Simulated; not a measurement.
In plane-wave PAW r²SCAN, C in the graphite structure (P6_3/mmc) relaxes to a = 2.456 Å, c = 7.079 Å. C on 2b has 3 nearest neighbours from 1.42 Å (trigonal planar); C on 2c has 3 nearest neighbours from 1.42 Å (trigonal planar).

Electronic character: no gap, with almost no states at the Fermi level (zero-gap or semimetallic).

The bulk modulus is 20.2 GPa. The relaxed-ion elastic constants in GPa are C11 = 1040, C12 = 178, C13 = -2.5, C33 = 20.4, C44 = 2.5.

Measured, for comparison: c (Å) 6.670 [0 K or low temperature; as given in Kristian Berland, Øyvind Borck, Per Hyldgaard, Computer Physics Communications (2010), arXiv:1007.3305] against 7.079; B₀ (GPa) 33.8 [room temperature; as given in Wengen Ouyang, Ido Azuri, Davide Mandelli et al., Journal of Chemical Theory and Computation (2019), arXiv:1912.06187] against 20.2; C11 (GPa) 1110 [temperature not stated; as given in G. Savini, Y.J. Dappe, S. Öberg et al., Carbon (2010), arXiv:1008.3639] against 1040. The calculation is for a static lattice.

Symmetry was held in the r²SCAN relaxation. A crystal of weakly bound layers computed without a dispersion correction: the cell and the soft elastic constants depend strongly on that. As this level gives no gap, shear constants depend on the k-mesh and smearing (Fermi–Dirac, 0.1 eV here).

Potentials: the later of the program's two PAW sets.
